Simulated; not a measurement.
With DFT-LDA with PAW potentials, Os in the hcp (Mg type) structure (P6_3/mmc) relaxes to a = 2.716 Å, c = 4.290 Å. Os has 12 nearest neighbours from 2.66 Å (anticuboctahedral).

Electronic character: metallic (no gap).

The bulk modulus is 448 GPa. The relaxed-ion elastic constants in GPa are C11 = 816, C12 = 253, C13 = 248, C33 = 914, C44 = 283. The elastic constants imply a Debye temperature near 488 K. The highest mode at Γ lies at 225 cm⁻¹.

Measured, for comparison: V (Å³/atom) 13.85 [static lattice; 0 K; as given in K. Lejaeghere, V. Van Speybroeck, G. Van Oost et al., Critical reviews in solid state and materials sciences (2013), arXiv:1204.2733] against 13.70; B₀ (GPa) 425 [static lattice; 0 K; as given in Vázquez-Parga, Fernández-Martínez, Viñes, J. Chem. Theory Comput. (2023), doi:10.1021/acs.jctc.3c00612] against 448; C11 (GPa) 763 [0 K or low temperature; 0 K; as given in Zhong-Li Liu, Ya-Dong Wei, Xiao-Dong Xu et al., Computational Materials Science (2023), arXiv:2002.00005] against 816. The calculation is for a static lattice.

The cell was relaxed with LDA under the symmetry of its start. The run is not spin-polarised. As this level gives no gap, shear constants depend on the k-mesh and smearing (Fermi–Dirac, 0.1 eV here). As this level gives no gap, phonon frequencies hold no LO–TO term and depend on the k-mesh and smearing (Fermi–Dirac, 0.1 eV here). Axis ratios of metals converge slowly with the k-mesh, so a and c are less sure than the volume. Scalar-relativistic: spin–orbit coupling is off unless named, which matters more the heavier the elements.

Potentials: the earlier of the program's two PAW sets. The files were generated under PBE; for other functionals the program regenerates the frozen cores, and for LDA and PBEsol the local potential too.
